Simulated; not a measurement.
HfC (rock salt, Fm-3m), PBE (plane waves, PAW), all energies at zero smearing, with the estimated change up to a 700 eV cutoff added, with one set of potentials and settings (totals compare only within such a set). Cell of 2 atoms (1 Hf, 1 C): -15974.145 eV.

| element | reference phase | E (eV/atom) |
|---|---|---|
| Hf | P6_3/mmc, 2 atoms in the cell | -15721.3637 |
| C | P6_3/mmc, 4 atoms in the cell | -250.9479 |

Formation energy per atom, worked out: (-15974.145 − 1×(-15721.3637) − 1×(-250.9479))/2 = -0.917 eV/atom (-88 kJ per mol of atoms), at 0 K, without zero-point energy or fitted corrections.

Measured, for comparison: ΔH_f (eV/atom) -1.17 [room temperature; 298 K; as given in Amanda Wang, Ryan Kingsbury, Matthew McDermott et al., Scientific Reports (2021), doi:10.1038/s41598-021-94550-5] against -0.92. The calculation is for a static lattice.

The cell was relaxed with PBE under the symmetry of its start. No spin polarisation was allowed. The references are the lowest solids computed at this level, not always the standard phases. Spin–orbit coupling is left out wherever it is not named.

Potentials: the later of the program's two PAW sets.
